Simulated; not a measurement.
# NH3Cl (doublet): one geometry, many settings at distance N1–H4 along a hydrogen transfer = 1.321 Å

Aim: run NH3Cl (doublet) at one geometry under a spread of methods and options, and see what each costs and gives.

Computed with an electronic-structure code, Gaussian basis. Level: the settings change from run to run.

5 further runs of the same task are left out: 5 that didn't finish.

**1. What is computed**

The geometry derives from fragments relaxed apart (PBE0/def2-TZVP) and kept rigid, so it is no stationary point. A hydrogen atom is moved between rigid fragments.

5 atoms, charge 0, spin multiplicity 2.

Atoms are counted from 1 here; the program's logs count them from 0.

Bond lengths: N1–H2 1.012 Å, N1–H3 1.012 Å, H4–Cl5 1.350 Å. Angles: H2–N1–H3 107.1°.

**2. HF/6-31G**

in.yaml

```yaml
crystal:
  periodic: [false, false, false]
  atoms:
    - {symbol: N, position_ang: [-1.818231, -0.010862, -0.016905]}
    - {symbol: H, position_ang: [-2.115511, 0.956972, -0.016905]}
    - {symbol: H, position_ang: [-2.115510, -0.413161, 0.863355]}
    - {symbol: H, position_ang: [-0.497231, -0.010861, -0.016905]}
    - {symbol: Cl, position_ang: [0.852769, -0.010861, -0.016905]}
basis:
  gaussian: {orbitals: 6-31G}
magnetization: {spin_polarized: true, initial_magnetization: 1}
hamiltonian: {xc: hf}
scf: {lower_state_search: light}
output: {forces: true, orbitals: {seedname: orbitals}}
```

Started as:

```sh
$ dft run in.yaml --threads 1 --pin off --events-out ev --progress --plain --max-ram 2393MiB
```

Standard output:

```text
Functional definition: HF
  name "HF"
  cite "Fock, Z. Phys. 61, 126 (1930) doi:10.1007/BF01340294"
  parent pbe
  exchange = exact_x
  correlation = 0
368 factors; integrals over basis functions are off by at most 2.5e-4 eV
mean field evaluation 1: about -14028.0224 eV, gradient 1.2e1 eV
mean field evaluation 2: about -14028.0223 eV, gradient 1.2e1 eV
mean field evaluation 4: about -14029.0674 eV, gradient 1.6e0 eV
mean field evaluation 8: about -14029.1287 eV, gradient 2.5e-1 eV
mean field evaluation 16: about -14025.5698 eV, gradient 1.4e1 eV
mean field evaluation 32: about -14028.1102 eV, gradient 5.3e0 eV
mean field -14029.13760318 eV, -515.5612976259 hartree, gradient 2.2e-5 eV, S^2 0.760937; 0 other end points of the search recorded, 0 dependent functions left out
the calculation of the forces begins
reference -14029.13760318 eV, -515.5612976259 hartree; 14, 13 occupied and 14, 15 virtual orbitals, 368 factors
Total energy: -14029.13760318 eV, -515.5612976259 hartree
Atom 0 at    -1.818231    -0.010862    -0.016905 Å, force    -1.436005     0.794492     1.236634 eV/Å
Atom 1 at    -2.115511     0.956972    -0.016905 Å, force    -0.329802     0.004474    -0.444307 eV/Å
Atom 2 at    -2.115510    -0.413161     0.863355 Å, force    -0.329802    -0.405964    -0.180616 eV/Å
Atom 3 at    -0.497231    -0.010861    -0.016905 Å, force    -0.229837    -0.550994    -0.857627 eV/Å
Atom 4 at     0.852769    -0.010861    -0.016905 Å, force     2.325445     0.157993     0.245916 eV/Å
Dipole moment:    -1.083027     0.221712     0.345098 e Å
```

It took 0.18 s on 1 thread of AMD EPYC 9R45, shared host.

From the report: ⟨S²⟩ of the determinant 0.761 (pure doublet: 0.75).

**3. CCSDT on UHF/STO-3G**

in.yaml: that of step 2 with these lines changed.

```diff
@@ -9,6 +9,5 @@
 basis:
-  gaussian: {orbitals: 6-31G}
+  gaussian: {orbitals: STO-3G}
 magnetization: {spin_polarized: true, initial_magnetization: 1}
-hamiltonian: {xc: hf}
-scf: {lower_state_search: light}
-output: {forces: true, orbitals: {seedname: orbitals}}
+correlation: {method: ccsdt, electrons: outside_noble_gas}
+output: {forces: true}
```

Same command.

Standard output, shortened:

```text
Functional definition: HF
  name "HF"
  cite "Fock, Z. Phys. 61, 126 (1930) doi:10.1007/BF01340294"
  parent pbe
[...]
266 factors; integrals over basis functions are off by at most 3.0e-8 eV
[...]
mean field -13877.00536335 eV, -509.9705409311 hartree, gradient 2.5e-6 eV, S^2 0.760101; 1 other end points of the search recorded, 0 dependent functions left out
determinant -13877.00536335 eV, -509.9705409311 hartree, with singles and doubles -13878.83909851 eV, -510.0379294551 hartree
determinant -13874.80335149 eV, -509.8896184878 hartree, with singles and doubles -13876.66410458 eV, -509.9579999027 hartree
6 core orbitals not correlated: weight in the atoms' cores, before any rotation towards them, 1.000 or more for the frozen orbitals, at most 0.000 for the correlated occupied ones
reference -13877.00536335 eV, -509.9705409311 hartree; 8, 7 occupied and 3, 4 virtual orbitals, 266 factors
second order -1.30850364 eV of doubles, -0.00000000 eV of singles
cycle   1  -1.62693259 eV  change   -3.2e-1 eV  update   4.7e-2
[...]
cycle  19  -1.85000774 eV  change   -2.1e-8 eV  update   6.2e-7
[...]
Total energy: -13878.85537109 eV, -510.0385274616 hartree
Atom 0 at    -1.818231    -0.010862    -0.016905 Å, force     0.917636    -1.889930    -2.941693 eV/Å
Atom 1 at    -2.115511     0.956972    -0.016905 Å, force    -1.332738     3.156119     0.340951 eV/Å
Atom 2 at    -2.115510    -0.413161     0.863355 Å, force    -1.332736    -1.001803     3.012263 eV/Å
Atom 3 at    -0.497231    -0.010861    -0.016905 Å, force    -1.418381    -0.439186    -0.683596 eV/Å
Atom 4 at     0.852769    -0.010861    -0.016905 Å, force     3.166219     0.174800     0.272076 eV/Å
Dipole moment:    -0.921601     0.175560     0.273262 e Å
```

Wall time 0.6 s (1 thread of AMD EPYC 9R45, shared host).

From the report: ⟨S²⟩ of the determinant 0.760 (pure doublet: 0.75); correlation -1.8500 eV; T1 0.016; largest double amplitude 0.07.

**4. CCSDT on UHF/STO-3G**

in.yaml: that of step 3 with these lines changed.

```diff
@@ -12,2 +12,3 @@
 correlation: {method: ccsdt, electrons: outside_noble_gas}
+scf: {lower_state_search: off}
 output: {forces: true}
```

The command is unchanged.

Standard output, shortened:

```text
Functional definition: HF
  name "HF"
  cite "Fock, Z. Phys. 61, 126 (1930) doi:10.1007/BF01340294"
  parent pbe
[...]
266 factors; integrals over basis functions are off by at most 3.0e-8 eV
[...]
mean field -13877.00536335 eV, -509.9705409311 hartree, gradient 2.5e-6 eV, S^2 0.760101; 0 other end points of the search recorded, 0 dependent functions left out
6 core orbitals not correlated: weight in the atoms' cores, before any rotation towards them, 1.000 or more for the frozen orbitals, at most 0.000 for the correlated occupied ones
reference -13877.00536335 eV, -509.9705409311 hartree; 8, 7 occupied and 3, 4 virtual orbitals, 266 factors
second order -1.30850364 eV of doubles, -0.00000000 eV of singles
cycle   1  -1.62693259 eV  change   -3.2e-1 eV  update   4.7e-2
[...]
cycle  19  -1.85000774 eV  change   -2.1e-8 eV  update   6.2e-7
[...]
Total energy: -13878.85537109 eV, -510.0385274616 hartree
Atom 0 at    -1.818231    -0.010862    -0.016905 Å, force     0.917636    -1.889930    -2.941693 eV/Å
Atom 1 at    -2.115511     0.956972    -0.016905 Å, force    -1.332738     3.156119     0.340951 eV/Å
Atom 2 at    -2.115510    -0.413161     0.863355 Å, force    -1.332736    -1.001803     3.012263 eV/Å
Atom 3 at    -0.497231    -0.010861    -0.016905 Å, force    -1.418381    -0.439186    -0.683596 eV/Å
Atom 4 at     0.852769    -0.010861    -0.016905 Å, force     3.166219     0.174800     0.272076 eV/Å
Dipole moment:    -0.921601     0.175560     0.273262 e Å
Checks for a lower state left out: starts, cluster_reference, orbital_swaps, neighbouring_geometries, increment
```

It took 0.57 s on 1 thread of AMD EPYC 9R45, shared host.

From the report: ⟨S²⟩ of the determinant 0.760 (pure doublet: 0.75); correlation -1.8500 eV; T1 0.016; largest double amplitude 0.07.

**5. CCSD on ROHF/6-31G**

in.yaml: that of step 4 with these lines changed.

```diff
@@ -9,6 +9,5 @@
 basis:
-  gaussian: {orbitals: STO-3G}
-magnetization: {spin_polarized: true, initial_magnetization: 1}
-correlation: {method: ccsdt, electrons: outside_noble_gas}
-scf: {lower_state_search: off}
+  gaussian: {orbitals: 6-31G, fitting: {mean_field: def2-universal-jkfit}}
+magnetization: {spin_polarized: false, initial_magnetization: 1}
+correlation: {method: ccsd, electrons: outside_noble_gas}
 output: {forces: true}
```

Launched as before.

Standard output, shortened:

```text
Functional definition: HF
  name "HF"
  cite "Fock, Z. Phys. 61, 126 (1930) doi:10.1007/BF01340294"
  parent pbe
[...]
259 factors; integrals over basis functions are off by at most 2.5e-2 eV
[...]
mean field -14029.05406400 eV, -515.5582276176 hartree, gradient 1.3e-6 eV, S^2 0.750000; 5 other end points of the search recorded, 0 dependent functions left out
[...]
determinant -14029.05406400 eV, -515.5582276176 hartree, with singles and doubles -14033.57672122 eV, -515.7244322050 hartree
determinant -14027.25815680 eV, -515.4922292455 hartree, with singles and doubles -14031.94665758 eV, -515.6645284710 hartree
determinant -14026.10483283 eV, -515.4498453713 hartree, with singles and doubles -14030.66675428 eV, -515.6174928924 hartree
6 core orbitals not correlated: weight in the atoms' cores, before any rotation towards them, 1.000 or more for the frozen orbitals, at most 0.000 for the correlated occupied ones
reference -14029.05406400 eV, -515.5582276176 hartree; 8, 7 occupied and 14, 15 virtual orbitals, 259 factors
second order -3.83465230 eV of doubles, -0.04039586 eV of singles
cycle   1  -4.52381480 eV  change   -1.2e-3 eV  update   5.3e-3
[...]
cycle  14  -4.53313814 eV  change    8.0e-8 eV  update   5.6e-7
[...]
Total energy: -14033.58720214 eV, -515.7248173714 hartree
Atom 0 at    -1.818231    -0.010862    -0.016905 Å, force    -0.552531    -0.023860    -0.037138 eV/Å
Atom 1 at    -2.115511     0.956972    -0.016905 Å, force    -0.489466     1.003398    -0.284750 eV/Å
Atom 2 at    -2.115510    -0.413161     0.863355 Å, force    -0.489465    -0.676067     0.794244 eV/Å
Atom 3 at    -0.497231    -0.010861    -0.016905 Å, force    -1.452750    -0.467460    -0.727605 eV/Å
Atom 4 at     0.852769    -0.010861    -0.016905 Å, force     2.984212     0.163989     0.255249 eV/Å
Dipole moment:    -0.906107     0.218855     0.340650 e Å
```

Run time: 0.6 s. Hardware: 1 thread of AMD EPYC 9R45, shared host.

From the report: correlation -4.5331 eV; T1 0.037; largest double amplitude 0.05.

**6. HF/cc-pVDZ**

in.yaml: that of step 5 with these lines changed.

```diff
@@ -9,5 +9,6 @@
 basis:
-  gaussian: {orbitals: 6-31G, fitting: {mean_field: def2-universal-jkfit}}
-magnetization: {spin_polarized: false, initial_magnetization: 1}
-correlation: {method: ccsd, electrons: outside_noble_gas}
-output: {forces: true}
+  gaussian: {orbitals: cc-pVDZ}
+magnetization: {spin_polarized: true, initial_magnetization: 1}
+hamiltonian: {xc: hf}
+scf: {lower_state_search: off}
+output: {orbitals: {seedname: orbitals}}
```

The command is unchanged.

Standard output:

```text
Functional definition: HF
  name "HF"
  cite "Fock, Z. Phys. 61, 126 (1930) doi:10.1007/BF01340294"
  parent pbe
  exchange = exact_x
  correlation = 0
these checks for a lower state are left out or cut short: stability, starts, cluster_reference, orbital_swaps, neighbouring_geometries, increment
462 factors; integrals over basis functions are off by at most 1.3e-3 eV
mean field evaluation 1: about -14030.0224 eV, gradient 1.3e1 eV
mean field evaluation 2: about -14030.0232 eV, gradient 1.3e1 eV
mean field evaluation 4: about -14031.1744 eV, gradient 1.9e0 eV
mean field evaluation 8: about -14031.2337 eV, gradient 2.9e-1 eV
mean field -14031.24262006 eV, -515.6386555694 hartree, gradient 2.5e-6 eV, S^2 0.763322; 0 other end points of the search recorded, 0 dependent functions left out
reference -14031.24262006 eV, -515.6386555694 hartree; 14, 13 occupied and 33, 34 virtual orbitals, 462 factors
Total energy: -14031.24262006 eV, -515.6386555694 hartree
Checks for a lower state left out: stability, starts, cluster_reference, orbital_swaps, neighbouring_geometries, increment
```

Run time: 0.15 s. Hardware: 1 thread of AMD EPYC 9R45, shared host.

From the report: ⟨S²⟩ of the determinant 0.763 (pure doublet: 0.75).

**7. BCCD(T) on ROHF/cc-pVDZ**

in.yaml: that of step 6 with these lines changed.

```diff
@@ -10,5 +10,4 @@
   gaussian: {orbitals: cc-pVDZ}
-magnetization: {spin_polarized: true, initial_magnetization: 1}
-hamiltonian: {xc: hf}
-scf: {lower_state_search: off}
-output: {orbitals: {seedname: orbitals}}
+magnetization: {spin_polarized: false, initial_magnetization: 1}
+correlation: {method: bccd_t, electrons: outside_noble_gas, diis_vectors: 4}
+output: {forces: true}
```

Launched as before.

Standard output, shortened:

```text
Functional definition: HF
  name "HF"
  cite "Fock, Z. Phys. 61, 126 (1930) doi:10.1007/BF01340294"
  parent pbe
[...]
462 factors; integrals over basis functions are off by at most 1.3e-3 eV
[...]
mean field -14031.09866008 eV, -515.6333651376 hartree, gradient 2.8e-6 eV, S^2 0.750000; 3 other end points of the search recorded, 0 dependent functions left out
[...]
determinant -14031.09866008 eV, -515.6333651376 hartree, with singles and doubles -14040.38735505 eV, -515.9747183817 hartree
determinant -14027.93975006 eV, -515.5172773358 hartree, with singles and doubles -14037.47609103 eV, -515.8677314024 hartree
6 core orbitals not correlated: weight in the atoms' cores, before any rotation towards them, 1.000 or more for the frozen orbitals, at most 0.000 for the correlated occupied ones
reference -14031.09866008 eV, -515.6333651376 hartree; 8, 7 occupied and 33, 34 virtual orbitals, 462 factors
second order -8.31739096 eV of doubles, -0.08543482 eV of singles
cycle   1  -9.29016099 eV  change   -1.5e-3 eV  update   9.7e-3
[...]
cycle  16  -9.29259746 eV  change   -1.7e-7 eV  update   5.7e-7
perturbative correction -0.19685941 eV, -0.0072344501 hartree
[...]
Total energy: -14040.58811695 eV, -515.9820962455 hartree
Atom 0 at    -1.818231    -0.010862    -0.016905 Å, force    -0.495736    -0.519949    -0.809306 eV/Å
Atom 1 at    -2.115511     0.956972    -0.016905 Å, force    -0.415522     0.938618     0.196403 eV/Å
Atom 2 at    -2.115510    -0.413161     0.863355 Å, force    -0.415521    -0.211524     0.935327 eV/Å
Atom 3 at    -0.497231    -0.010861    -0.016905 Å, force    -0.401512    -0.395885    -0.616198 eV/Å
Atom 4 at     0.852769    -0.010861    -0.016905 Å, force     1.728292     0.188740     0.293775 eV/Å
Dipole moment:    -0.772411     0.161899     0.251997 e Å
```

It took 3.4 s on 1 thread of AMD EPYC 9R45, shared host.

From the report: correlation -9.4895 eV; largest double amplitude 0.03.

**8. BCCD(T) on ROHF/STO-3G**

in.yaml: that of step 7 with these lines changed.

```diff
@@ -9,5 +9,4 @@
 basis:
-  gaussian: {orbitals: cc-pVDZ}
+  gaussian: {orbitals: STO-3G, fitting: {mean_field: def2-universal-jkfit}}
 magnetization: {spin_polarized: false, initial_magnetization: 1}
-correlation: {method: bccd_t, electrons: outside_noble_gas, diis_vectors: 4}
-output: {forces: true}
+correlation: {method: bccd_t, electrons: outside_noble_gas}
```

Same command.

Standard output, shortened:

```text
Functional definition: HF
  name "HF"
  cite "Fock, Z. Phys. 61, 126 (1930) doi:10.1007/BF01340294"
  parent pbe
[...]
259 factors; integrals over basis functions are off by at most 9.1e-3 eV
[...]
mean field -13876.93576473 eV, -509.9679832289 hartree, gradient 1.4e-6 eV, S^2 0.750000; 2 other end points of the search recorded, 0 dependent functions left out
determinant -13876.93576473 eV, -509.9679832289 hartree, with singles and doubles -13878.84750320 eV, -510.0382383217 hartree
determinant -13874.72419146 eV, -509.8867094104 hartree, with singles and doubles -13876.67125547 eV, -509.9582626931 hartree
6 core orbitals not correlated: weight in the atoms' cores, before any rotation towards them, 1.000 or more for the frozen orbitals, at most 0.000 for the correlated occupied ones
reference -13876.93576473 eV, -509.9679832289 hartree; 8, 7 occupied and 3, 4 virtual orbitals, 259 factors
second order -1.32064505 eV of doubles, -0.03581551 eV of singles
cycle   1  -1.91627820 eV  change   -4.5e-3 eV  update   6.5e-3
[...]
cycle   9  -1.91335200 eV  change    2.9e-6 eV  update   1.7e-5
perturbative correction -0.01211467 eV, -0.0004452058 hartree
Total energy: -13878.86123140 eV, -510.0387428239 hartree
```

It took 0.27 s on 1 thread of AMD EPYC 9R45, shared host.

From the report: correlation -1.9255 eV; largest double amplitude 0.07.

**9. CCSD on ROHF/cc-pVDZ**

in.yaml: that of step 8 with these lines changed.

```diff
@@ -9,4 +9,6 @@
 basis:
-  gaussian: {orbitals: STO-3G, fitting: {mean_field: def2-universal-jkfit}}
+  gaussian: {orbitals: cc-pVDZ}
 magnetization: {spin_polarized: false, initial_magnetization: 1}
-correlation: {method: bccd_t, electrons: outside_noble_gas}
+hamiltonian: {pseudopotentials: {relativity: scalar}}
+correlation: {method: ccsd, electrons: outside_noble_gas, diis_vectors: 4}
+accuracy: high
```

Launched as before.

Standard output, shortened:

```text
Functional definition: HF
  name "HF"
  cite "Fock, Z. Phys. 61, 126 (1930) doi:10.1007/BF01340294"
  parent pbe
[...]
1008 factors; integrals over basis functions are off by at most 3.7e-9 eV
[...]
mean field -14065.67242853 eV, -516.9039276931 hartree, gradient 3.5e-8 eV, S^2 0.750000; 3 other end points of the search recorded, 0 dependent functions left out
[...]
determinant -14065.67242853 eV, -516.9039276931 hartree, with singles and doubles -14074.96536374 eV, -517.2454367634 hartree
determinant -14062.53372653 eV, -516.7885825224 hartree, with singles and doubles -14072.06963782 eV, -517.1390207986 hartree
6 core orbitals not correlated: weight in the atoms' cores, before any rotation towards them, 1.000 or more for the frozen orbitals, at most 0.000 for the correlated occupied ones
reference -14065.67242853 eV, -516.9039276931 hartree; 8, 7 occupied and 33, 34 virtual orbitals, 1008 factors
second order -8.32191410 eV of doubles, -0.08557624 eV of singles
cycle   1  -9.29425587 eV  change   -1.3e-3 eV  update   4.6e-3
[...]
cycle  26  -9.30210059 eV  change   1.9e-10 eV  update   1.5e-9
Total energy: -14074.97452911 eV, -517.2457735845 hartree
Relativity: scalar
```

Run time: 1.9 s. Hardware: 1 thread of AMD EPYC 9R45, shared host.

From the report: correlation -9.3021 eV; T1 0.030; largest double amplitude 0.03.

**10. All runs side by side**

Where basis and cores are those of an earlier UCCSDT(Q)/cc-pVDZ run (-14040.6229 eV), and the state is the same kind, the miss against it is given.

| level | correlated | functions | energy (eV) | from UCCSDT(Q) (meV) | time |
| --- | --- | --- | --- | --- | --- |
| HF/6-31G |  | 28 | -14029.1376 |  | 0.18 s |
| CCSDT on UHF/STO-3G | outside noble gas | 17 | -13878.8554 |  | 0.6 s |
| CCSDT on UHF/STO-3G | outside noble gas | 17 | -13878.8554 |  | 0.57 s |
| CCSD on ROHF/6-31G | outside noble gas | 28 | -14033.5872 |  | 0.6 s |
| HF/cc-pVDZ |  | 47 | -14031.2426 | 9380.3 | 0.15 s |
| BCCD(T) on ROHF/cc-pVDZ | outside noble gas | 47 | -14040.5881 | 34.8 | 3.4 s |
| BCCD(T) on ROHF/STO-3G | outside noble gas | 17 | -13878.8612 |  | 0.27 s |
| CCSD on ROHF/cc-pVDZ (relativity set) | outside noble gas | 47 | -14074.9745 |  | 1.9 s |

**11. What came out**

| quantity | value |
| --- | --- |
| runs | 8 |
| quickest | HF/cc-pVDZ, 0.15 s |
| slowest | BCCD(T) on ROHF/cc-pVDZ, 3.4 s |

In words: Total energies in different bases, with other cores or another treatment of relativity can't be set against each other. BCCD(T) on ROHF/cc-pVDZ took 23 times as long as HF/cc-pVDZ; the jobs differ in more than the method. Hartree-Fock, CASSCF and CASCI lack dynamic correlation by design.
